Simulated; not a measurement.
C (diamond): measured values beside static-lattice DFT from the program (plane waves, PAW), each functional on its own relaxed cell.

Basis and source of the measured values:
- a, V: static lattice; 0 K; static lattice: zero-point anharmonic expansion removed; as given in Daniel Mejia-Rodriguez, S. B. Trickey, Physical review. B. (2018), arXiv:1807.09216
- B₀: static lattice; 0 K; 0 K value with the zero-point phonon effect removed; as given in Daniel Mejia-Rodriguez, S. B. Trickey, Physical review. B. (2018), arXiv:1807.09216
- gap: 0 K or low temperature; as given in arXiv:1206.3780
- G_Hill: temperature not stated; as given in Cormac Toher, Corey Oses, Jose J. Plata et al., Physical Review Materials (2017), arXiv:1611.05714
- C11, C12, C44: 0 K or low temperature; as given in arXiv:2110.11888

```
quantity      measured    LDA  r²SCAN
------------  --------  -----  ------
a (Å)            3.553  3.531   3.560
V (Å³/atom)       5.61   5.51    5.64
B₀ (GPa)           455      –     449
gap (eV)          5.48   4.17    4.36
G_Hill (GPa)       534      –     548
C11 (GPa)         1080      –    1110
C12 (GPa)          125      –     120
C44 (GPa)          579      –     586
```

Errors where the measurement is reduced to the static lattice: a: LDA -0.6 %, r²SCAN 0.2 %; V: LDA -1.8 %, r²SCAN 0.6 %; B₀: r²SCAN -1.1 %.

Where the basis is not the static lattice, differences also hold thermal and zero-point effects, which the calculations leave out.

All cells were relaxed under the symmetry of their starts (and spin orders); stability against distortions was not tested throughout.

Potentials: the earlier of the program's two PAW sets. The files were generated under PBE; for other functionals the program regenerates the frozen cores, and for LDA and PBEsol the local potential too.

The program is a plane-wave DFT code.
